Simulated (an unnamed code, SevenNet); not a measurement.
Rock-salt SnTe (cubic form, which distorts at low temperature), enthalpy of formation

Reference value: -0.315 ± 0.004 eV/atom (measured, 298 K, copied from a table, unchecked, not corrected to a static lattice; as tabulated in Wang et al. (2021), doi:10.1038/s41598-021-94550-5).

Problem. What do SevenNet-0, LDA, PBE, PBE-D3(BJ), PBE-D4, r²SCAN-D4, PBE0 give, and how far is each from the reference?

Solution. 
```tsv
level (code)	value (eV/atom)	difference (eV/atom)
SevenNet-0 (SevenNet)	-0.329	-0.014
LDA (unnamed code)	-0.272	+0.043
PBE (unnamed code)	-0.308	+0.007
PBE-D3(BJ) (unnamed code)	-0.289	+0.026
PBE-D4 (unnamed code)	-0.288	+0.027
r²SCAN-D4 (unnamed code)	-0.322	-0.007
PBE0 (unnamed code)	-0.331	-0.016
```

With a margin of 0.050 eV/atom (twice that across the reference) picked here for doubts on the reference and the settings, and for temperature and zero-point motion, these levels can't be ranked. Within 0.1 eV/atom: SevenNet-0, LDA, PBE, PBE-D3(BJ), PBE-D4, r²SCAN-D4, PBE0. Of the first-principles levels, DFT without exact exchange (LDA, PBE, PBE-D3(BJ), PBE-D4, r²SCAN-D4) would do here.

The reference has no zero-point or thermal correction, while the calculations are for a static lattice, so the differences are not the levels' errors alone.  Density-functional levels without +SOC have no spin–orbit coupling, which shifts binding energies of heavy elements. LDA, PBE, PBE-D3(BJ), PBE-D4, r²SCAN-D4, PBE0: symmetry holds this phase in the static calculation, where it need not be a minimum. Each level is taken at its own relaxed cell. With PBE-D3(BJ) and PBE-D4, a distance in the relaxed geometry lies near a switch of the dispersion term, which can move the cell. The unnamed code's density-functional and Hartree–Fock values are scalar-relativistic unless marked +SOC, with PAW data made under PBE.

Machine-learned potentials (SevenNet-0) are trained on DFT data, which may include these solids.

Differences are worked out from the printed values.

The unnamed code is a first-principles code.
